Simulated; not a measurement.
# CH₄Si (triplet): one geometry, many settings

What do other methods and options give for CH₄Si (triplet) at this geometry, and how long do they take?

The runs use an electronic-structure code, Gaussian basis; the settings change from run to run.

23 further runs of the same task are left out: 10 that didn't finish, 13 set aside as unsound or not needed.

## (1) The geometry

The geometry is a PBE0/def2-TZVP stationary point (not a proven minimum).

6 atoms, charge 0, spin multiplicity 3.

Atoms are counted from 1 here; the program's logs count them from 0.

Bond lengths: Si1–C2 1.808 Å, Si1–H3 1.490 Å, Si1–H4 1.488 Å, Si1–H5 1.488 Å, C2–H6 1.078 Å. Angles: C2–Si1–H3 110.7°, C2–Si1–H4 110.1°, C2–Si1–H5 110.1°, H3–Si1–H4 108.7°, H3–Si1–H5 108.7°, H4–Si1–H5 108.5°, Si1–C2–H6 159.0°.

Coordinates:

```xyz
6

Si    0.00000    0.01549    0.52074
C     0.00000   -0.06788   -1.28491
H     0.00001    1.43244    0.98208
H     1.20715   -0.66375    1.06351
H    -1.20716   -0.66373    1.06351
H     0.00000    0.27222   -2.30806
```

## (2) HF/STO-3G

Input file in.yaml:

```yaml
crystal:
  periodic: [false, false, false]
  atoms:
    - {symbol: Si, position_ang: [0.000000, 0.015493, 0.520743]}
    - {symbol: C, position_ang: [0.000000, -0.067882, -1.284914]}
    - {symbol: H, position_ang: [0.000009, 1.432439, 0.982077]}
    - {symbol: H, position_ang: [1.207154, -0.663745, 1.063509]}
    - {symbol: H, position_ang: [-1.207163, -0.663730, 1.063509]}
    - {symbol: H, position_ang: [0.000002, 0.272219, -2.308057]}
basis:
  gaussian: {orbitals: STO-3G}
magnetization: {spin_polarized: false, initial_magnetization: 2}
hamiltonian: {xc: hf}
output: {forces: true, orbitals: {seedname: orbitals}}
```

Launch:

```
$ dft run in.yaml --threads 1 --pin off --events-out ev --progress --plain --max-ram 2393MiB
```

Log:

```text
Functional definition: HF
  name "HF"
  cite "Fock, Z. Phys. 61, 126 (1930) doi:10.1007/BF01340294"
  parent pbe
  exchange = exact_x
  correlation = 0
207 factors; integrals over basis functions are off by at most 3.9e-5 eV
mean field evaluation 1: about -8848.5260 eV, gradient 1.1e1 eV
mean field evaluation 2: about -8848.5468 eV, gradient 1.1e1 eV
mean field evaluation 4: about -8849.4069 eV, gradient 7.9e-1 eV
mean field evaluation 8: about -8849.4144 eV, gradient 7.2e-3 eV
mean field -8849.41440683 eV, -325.2099811024 hartree, gradient 2.1e-5 eV, S^2 2.000000; 0 other end points of the search recorded, 0 dependent functions left out
the calculation of the forces begins
reference -8849.41440683 eV, -325.2099811024 hartree; 13, 11 occupied and 5, 7 virtual orbitals, 207 factors
Total energy: -8849.41440683 eV, -325.2099811024 hartree
Atom 0 at     0.000000     0.015493     0.520743 Å, force     0.000004     0.743491     1.821288 eV/Å
Atom 1 at     0.000000    -0.067882    -1.284914 Å, force    -0.000008    -1.290720    -0.403302 eV/Å
Atom 2 at     0.000009     1.432439     0.982077 Å, force    -0.000010    -1.668203    -0.444228 eV/Å
Atom 3 at     1.207154    -0.663745     1.063509 Å, force    -1.372753     0.761074    -0.679392 eV/Å
Atom 4 at    -1.207163    -0.663730     1.063509 Å, force     1.372763     0.761056    -0.679392 eV/Å
Atom 5 at     0.000002     0.272219    -2.308057 Å, force     0.000004     0.693302     0.385026 eV/Å
Dipole moment:     0.000000     0.022837     0.015879 e Å
```

Run time: 0.15 s. Hardware: 1 thread of Arm Neoverse V1, shared host.

## (3) BCCD(T) on ROHF/def2-mTZVP

Changes to in.yaml since step 2:

```diff
@@ -10,5 +10,4 @@
 basis:
-  gaussian: {orbitals: STO-3G}
+  gaussian: {orbitals: def2-mTZVP}
 magnetization: {spin_polarized: false, initial_magnetization: 2}
-hamiltonian: {xc: hf}
-output: {forces: true, orbitals: {seedname: orbitals}}
+correlation: {method: bccd_t, electrons: outside_noble_gas}
```

Launched as before.

Log:

```text
Functional definition: HF
  name "HF"
  cite "Fock, Z. Phys. 61, 126 (1930) doi:10.1007/BF01340294"
  parent pbe
  exchange = exact_x
  correlation = 0
502 factors; integrals over basis functions are off by at most 1.3e-3 eV
mean field evaluation 1: about -8951.6923 eV, gradient 1.5e1 eV
mean field evaluation 2: about -8951.6933 eV, gradient 1.5e1 eV
mean field evaluation 4: about -8953.4153 eV, gradient 2.7e0 eV
mean field evaluation 8: about -8953.4494 eV, gradient 7.8e-4 eV
mean field evaluation 16: about -8953.4477 eV, gradient 1.4e-1 eV
mean field -8953.44935071 eV, -329.0331947726 hartree, gradient 1.6e-6 eV, S^2 2.000000; 0 other end points of the search recorded, 0 dependent functions left out
6 core orbitals not correlated: weight in the atoms' cores, before any rotation towards them, 1.000 or more for the frozen orbitals, at most 0.000 for the correlated occupied ones
reference -8953.44935071 eV, -329.0331947726 hartree; 7, 5 occupied and 40, 42 virtual orbitals, 502 factors
second order -4.51117564 eV of doubles, -0.12167054 eV of singles
cycle   1  -5.34715496 eV  change   -7.1e-1 eV  update   6.6e-2
cycle   2  -5.60282991 eV  change   -2.6e-1 eV  update   2.6e-2
cycle   3  -5.62139527 eV  change   -1.9e-2 eV  update   9.9e-3
cycle   4  -5.61664738 eV  change    4.7e-3 eV  update   4.5e-3
cycle   5  -5.61585034 eV  change    8.0e-4 eV  update   1.9e-3
cycle   6  -5.61597309 eV  change   -1.2e-4 eV  update   5.5e-4
cycle   7  -5.61607442 eV  change   -1.0e-4 eV  update   2.0e-4
cycle   8  -5.61612095 eV  change   -4.7e-5 eV  update   6.4e-5
cycle   9  -5.61609102 eV  change    3.0e-5 eV  update   2.2e-5
cycle  10  -5.61608878 eV  change    2.2e-6 eV  update   8.4e-6
perturbative correction -0.14625277 eV, -0.0053746903 hartree
Total energy: -8959.21169226 eV, -329.2449569188 hartree
```

Wall time 1.9 s (1 thread of Arm Neoverse V1, shared host).

From the report: correlation -5.7623 eV; largest double amplitude 0.02.

## (4) BCCD(T) on UHF/cc-pVDZ

Changes to in.yaml since step 3:

```diff
@@ -10,4 +10,5 @@
 basis:
-  gaussian: {orbitals: def2-mTZVP}
-magnetization: {spin_polarized: false, initial_magnetization: 2}
+  gaussian: {orbitals: cc-pVDZ}
+magnetization: {spin_polarized: true, initial_magnetization: 2}
 correlation: {method: bccd_t, electrons: outside_noble_gas}
+scf: {lower_state_search: light}
```

Same command.

Log:

```text
Functional definition: HF
  name "HF"
  cite "Fock, Z. Phys. 61, 126 (1930) doi:10.1007/BF01340294"
  parent pbe
  exchange = exact_x
  correlation = 0
488 factors; integrals over basis functions are off by at most 9.7e-4 eV
mean field evaluation 1: about -8951.8477 eV, gradient 1.1e1 eV
mean field evaluation 2: about -8951.8500 eV, gradient 1.1e1 eV
mean field evaluation 4: about -8953.4075 eV, gradient 1.5e0 eV
mean field evaluation 8: about -8953.4412 eV, gradient 1.1e-3 eV
mean field evaluation 16: about -8953.4387 eV, gradient 1.9e-1 eV
mean field -8953.44123494 eV, -329.0328965236 hartree, gradient 1.2e-6 eV, S^2 2.025258; 0 other end points of the search recorded, 0 dependent functions left out
6 core orbitals not correlated: weight in the atoms' cores, before any rotation towards them, 1.000 or more for the frozen orbitals, at most 0.000 for the correlated occupied ones
reference -8953.44123494 eV, -329.0328965236 hartree; 7, 5 occupied and 39, 41 virtual orbitals, 488 factors
second order -5.14310993 eV of doubles, -0.00000000 eV of singles
cycle   1  -6.00180764 eV  change   -8.6e-1 eV  update   6.4e-2
cycle   2  -6.28235898 eV  change   -2.8e-1 eV  update   2.4e-2
cycle   3  -6.29762906 eV  change   -1.5e-2 eV  update   8.8e-3
cycle   4  -6.29398962 eV  change    3.6e-3 eV  update   3.6e-3
cycle   5  -6.29371966 eV  change    2.7e-4 eV  update   1.5e-3
cycle   6  -6.29379259 eV  change   -7.3e-5 eV  update   4.7e-4
cycle   7  -6.29386661 eV  change   -7.4e-5 eV  update   1.9e-4
cycle   8  -6.29388482 eV  change   -1.8e-5 eV  update   6.6e-5
cycle   9  -6.29383625 eV  change    4.9e-5 eV  update   2.1e-5
cycle  10  -6.29383605 eV  change    1.9e-7 eV  update   6.9e-6
perturbative correction -0.13922863 eV, -0.0051165579 hartree
Total energy: -8959.87429963 eV, -329.2693072905 hartree
```

Run time: 1.8 s. Hardware: 1 thread of Arm Neoverse V1, shared host.

From the report: ⟨S²⟩ of the determinant 2.025 (pure triplet: 2.00); correlation -6.4331 eV; largest double amplitude 0.03.

## (5) MP2 on UHF/6-31G*

Changes to in.yaml since step 4:

```diff
@@ -10,5 +10,5 @@
 basis:
-  gaussian: {orbitals: cc-pVDZ}
+  gaussian: {orbitals: "6-31G*", fitting: {mean_field: def2-universal-jkfit}}
 magnetization: {spin_polarized: true, initial_magnetization: 2}
-correlation: {method: bccd_t, electrons: outside_noble_gas}
-scf: {lower_state_search: light}
+correlation: {method: mp2, electrons: outside_noble_gas}
+accuracy: high
```

The command is unchanged.

Log:

```text
Functional definition: HF
  name "HF"
  cite "Fock, Z. Phys. 61, 126 (1930) doi:10.1007/BF01340294"
  parent pbe
  exchange = exact_x
  correlation = 0
275 factors; integrals over basis functions are off by at most 1.0e-1 eV
mean field evaluation 1: about -8951.4621 eV, gradient 1.1e1 eV
mean field evaluation 2: about -8952.7142 eV, gradient 3.8e0 eV
mean field evaluation 4: about -8952.9311 eV, gradient 5.4e-1 eV
mean field evaluation 8: about -8952.9369 eV, gradient 1.9e-8 eV
mean field -8952.93688725 eV, -329.0143620879 hartree, gradient 1.9e-8 eV, S^2 2.025852; 0 other end points of the search recorded, 0 dependent functions left out
6 core orbitals not correlated: weight in the atoms' cores, before any rotation towards them, 1.000 or more for the frozen orbitals, at most 0.000 for the correlated occupied ones
reference -8952.93688725 eV, -329.0143620879 hartree; 7, 5 occupied and 29, 31 virtual orbitals, 275 factors
second order -4.25254590 eV of doubles, -0.00000000 eV of singles
Total energy: -8957.18943315 eV, -329.1706402673 hartree
```

It took 0.18 s on 1 thread of Arm Neoverse V1, shared host.

From the report: ⟨S²⟩ of the determinant 2.026 (pure triplet: 2.00).

## (6) CCSD(T) on ROHF/STO-3G

Changes to in.yaml since step 5:

```diff
@@ -10,5 +10,5 @@
 basis:
-  gaussian: {orbitals: "6-31G*", fitting: {mean_field: def2-universal-jkfit}}
-magnetization: {spin_polarized: true, initial_magnetization: 2}
-correlation: {method: mp2, electrons: outside_noble_gas}
-accuracy: high
+  gaussian: {orbitals: STO-3G}
+magnetization: {spin_polarized: false, initial_magnetization: 2}
+correlation: {method: ccsd_t, electrons: outside_noble_gas}
+scf: {omitted_lower_state_checks: [cluster_reference]}
```

Launched as before.

Log:

```text
Functional definition: HF
  name "HF"
  cite "Fock, Z. Phys. 61, 126 (1930) doi:10.1007/BF01340294"
  parent pbe
  exchange = exact_x
  correlation = 0
these checks for a lower state are left out or cut short: cluster_reference
207 factors; integrals over basis functions are off by at most 3.9e-5 eV
mean field evaluation 1: about -8848.5260 eV, gradient 1.1e1 eV
mean field evaluation 2: about -8848.5468 eV, gradient 1.1e1 eV
mean field evaluation 4: about -8849.4069 eV, gradient 7.9e-1 eV
mean field evaluation 8: about -8849.4144 eV, gradient 7.2e-3 eV
mean field -8849.41440683 eV, -325.2099811024 hartree, gradient 8.6e-6 eV, S^2 2.000000; 0 other end points of the search recorded, 0 dependent functions left out
6 core orbitals not correlated: weight in the atoms' cores, before any rotation towards them, 1.000 or more for the frozen orbitals, at most 0.000 for the correlated occupied ones
reference -8849.41440683 eV, -325.2099811024 hartree; 7, 5 occupied and 5, 7 virtual orbitals, 207 factors
second order -1.70594080 eV of doubles, -0.13771742 eV of singles
cycle   1  -2.44020398 eV  change   -5.9e-1 eV  update   6.6e-2
cycle   2  -2.78593436 eV  change   -3.5e-1 eV  update   2.8e-2
cycle   3  -2.79998272 eV  change   -1.4e-2 eV  update   6.9e-3
cycle   4  -2.80667733 eV  change   -6.7e-3 eV  update   2.5e-3
cycle   5  -2.80659654 eV  change    8.1e-5 eV  update   7.0e-4
cycle   6  -2.80665434 eV  change   -5.8e-5 eV  update   2.9e-4
cycle   7  -2.80685960 eV  change   -2.1e-4 eV  update   1.2e-4
cycle   8  -2.80682357 eV  change    3.6e-5 eV  update   5.2e-5
cycle   9  -2.80679397 eV  change    3.0e-5 eV  update   1.7e-5
cycle  10  -2.80680165 eV  change   -7.7e-6 eV  update   5.1e-6
perturbative correction -0.02075579 eV, -0.0007627612 hartree
Total energy: -8852.24196427 eV, -325.3138919218 hartree
Checks for a lower state left out: cluster_reference
```

It took 0.27 s on 1 thread of Arm Neoverse V1, shared host.

From the report: correlation -2.8276 eV; T1 0.023; largest double amplitude 0.05.

[end of part 1 of 2]
